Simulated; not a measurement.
When phonons scatter at every half wavelength, the thermal conductivity falls to a floor that sound speeds and atom density alone fix.

The reference row is MgO. High-temperature limit of the Cahill–Pohl model. A layer 5 nm thick carries 1 GW/m².

Levels of theory: v_l, v_t, Young's modulus: r²SCAN, elastic tensor, Hill average; volume per atom: r²SCAN, relaxed cell; gap: r²SCAN.

Runs started from generated or typed cells of the structure named: CsCl (for some of its values); CuI; NaCl; MgO. Spin–orbit coupling is left out unless named; in separate runs it moves the gap by CsBr −0.17 eV (r²SCAN), CsI −0.23 eV (r²SCAN), CsCl −0.06 eV (r²SCAN), CuI −0.15 eV (r²SCAN); it moves the gap of SrCl2 by under 0.05 eV.

Definitions used: κ_min = k_B n^(2/3)(v_l + 2v_t)/2.48 = 0.5567 (v_l + 2v_t)/V^(2/3); drop = flux × thickness/κ_min; relative value = κ_min/κ_min,ref.

| crystal | v_l (km/s) | v_t (km/s) | V (Å³/atom) | Young's modulus (GPa) | E_g (eV) | measured κ near 300 K (W/(m·K)) | κ_min (W/(m·K)) | temperature drop (K) | κ_min (relative) |
|---|---|---|---|---|---|---|---|---|---|
| CsBr (CsCl type) | 2.52 | 1.45 | 40.41 | 23.1 | 5.19 | – | 0.256 | 20 | 0.09 |
| CsI (CsCl type) | 2.24 | 1.30 | 49.01 | 18.5 | 4.51 | – | 0.201 | 25 | 0.07 |
| CsCl (CsCl type) | 2.88 | 1.65 | 35.49 | 27.0 | 5.91 | – | 0.319 | 16 | 0.11 |
| SrCl2 (fluorite) | 4.33 | 2.21 | 28.52 | 39.8 | 5.94 | 2.30 | 0.522 | 9.6 | 0.10 |
| CuI (zinc blende) | 3.35 | 1.65 | 27.31 | 42.2 | 1.67 | – | 0.408 | 12 | 0.15 |
| NaCl (rock salt) | 4.78 | 2.79 | 22.04 | 42.5 | 5.97 | 7.10 | 0.734 | 6.8 | 0.26 |
| MgO (rock salt), reference | 9.82 | 6.12 | 9.29 | 319 | 5.69 | – | 2.779 | 1.8 | 1.00 |

One entry in the column «κ_min (relative)» was worked out wrongly. Which, and what should it be?

The row of SrCl2 shows 0.10. From its own inputs, relative κ_min: 0.522/2.779 = 0.19. The other rows agree with the rules.

With the correction: In order of relative κ_min, lowest first: CsI (0.07 ± 0.0016), CsBr (0.09 ± 0.0021), CsCl (0.11 ± 0.0026), CuI (0.15 ± 0.0033), SrCl2 (0.19 ± 0.0042), NaCl (0.26 ± 0.0059), MgO (1.00 ± 0.022). The ± follows from allowances picked for this note (v_l 3 %, v_t 3 %, volume per atom 1 %), carried to first order and added in quadrature, each row's own inputs moving alone; ≈ joins neighbours closer than their two ± added in quadrature. 6 of the 6 others clearly beat the reference on this figure.

κ_min estimates the floor for disordered forms near or above the Debye temperature; it is no prediction for the crystal, which as a rule conducts more, and far more where bonds are stiff. Only crystals with gaps over 1.2 eV at this level were drawn, so that electrons carry little heat when undoped. Where several phases of a formula are at hand, those over 0.1 eV/atom above the lowest were not drawn (by r²SCAN where it compared them, else by the largest value; a layered or molecular lowest phase counts only with a dispersion term); other phases could lie lower still. Crystals of Pb, Bi, Tl or Hg, those whose gap spin–orbit coupling moves by over 0.3 eV, and those of Te, I or Sb with no such test at hand were not drawn. Each row is the phase named, which need not be the stable one under ambient conditions. Rows were sampled with a lean to familiar crystals, related or not, whatever their agreement with measurement; tables with many equal figures were not kept. Limits of the draw: no hydrogen; for moduli and speeds, an anisotropy index under 2.5, no layered crystals; no unfamiliar magnets, and cubic perovskites only if shown or known to be stable. As a rule kept out of such tables: 4f compounds, open-shell compounds run without a Hubbard term, cells found unstable in the tests at hand, cells close to a higher symmetry, and runs set to a pressure or over 12 % in volume from the crystal's fullest run. A dash marks a value that is not given here.

A measured value of the kinds listed is shown where the reference table holds a checked lead value of that kind for the structure, not marked there as doubtful, approximate or recalled, whatever its agreement with ours; values from the Materials Project, the COD, web pages and sources after 2024 are not used, and direct gaps only where our runs find the gap direct. Sources of the measured entries: SrCl2 κ near 300 K (lattice; room temperature; 300 K), as given in arXiv:1611.05481. NaCl κ near 300 K (lattice; room temperature; 300 K), as given in Toher et al. 2017, arXiv:1611.05714. Differences from them hold thermal and zero-point effects unless the basis says static lattice.
